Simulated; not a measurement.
CdS (wurtzite, P6_3mc), the unnamed program at the LDA level (PAW), all energies at zero smearing, with the estimated change up to a 700 eV cutoff added, with one set of potentials and settings (totals compare only within such a set). Cell of 4 atoms (2 Cd, 2 S): -17977.413 eV.

| element | reference phase | E (eV/atom) |
|---|---|---|
| Cd | P6_3/mmc, 2 atoms in the cell | -8117.9502 |
| S | Fddd, 32 atoms in the cell | -869.4936 |

Formation energy per atom, worked out: (-17977.413 − 2×(-8117.9502) − 2×(-869.4936))/4 = -0.631 eV/atom (-61 kJ per mol of atoms), at 0 K, without zero-point energy or fitted corrections.

Measured, for comparison: ΔH_f (eV/atom) -0.78 [room temperature; 298 K; as given in Yubo Zhang, Daniil A. Kitchaev, Julia Yang et al., npj Computational Materials (2018), doi:10.1038/s41524-018-0065-z] against -0.63. The calculation is for a static lattice.

The LDA relaxation kept the symmetry of its start. The references are the lowest solids computed at this level, not always the standard phases.

Potentials: the earlier of the program's two PAW sets. The files were generated under PBE; for other functionals the program regenerates the frozen cores, and for LDA and PBEsol the local potential too.
